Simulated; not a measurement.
NbC (rock salt, Fm-3m), DFT-PBE with PAW potentials, all energies at zero smearing, with the estimated change up to a 700 eV cutoff added, with one set of potentials and settings (totals compare only within such a set). Cell of 2 atoms (1 Nb, 1 C): -4804.319 eV.

```csv
element,reference phase,E (eV/atom)
Nb,"Im-3m, 1 atoms in the cell",-4552.2836
C,"P6_3/mmc, 4 atoms in the cell",-250.9479
```

Formation energy per atom, worked out: (-4804.319 − 1×(-4552.2836) − 1×(-250.9479))/2 = -0.544 eV/atom (-52 kJ per mol of atoms), at 0 K, without zero-point energy or fitted corrections.

Measured, for comparison: ΔH_f (eV/atom) -0.73 [room temperature; 298 K; as given in Amanda Wang, Ryan Kingsbury, Matthew McDermott et al., Scientific Reports (2021), doi:10.1038/s41598-021-94550-5] against -0.54. The calculation is for a static lattice.

The cell was relaxed with PBE under the symmetry of its start. The run is not spin-polarised. The references are the lowest solids computed at this level, not always the standard phases.

Potentials: the later of the program's two PAW sets.
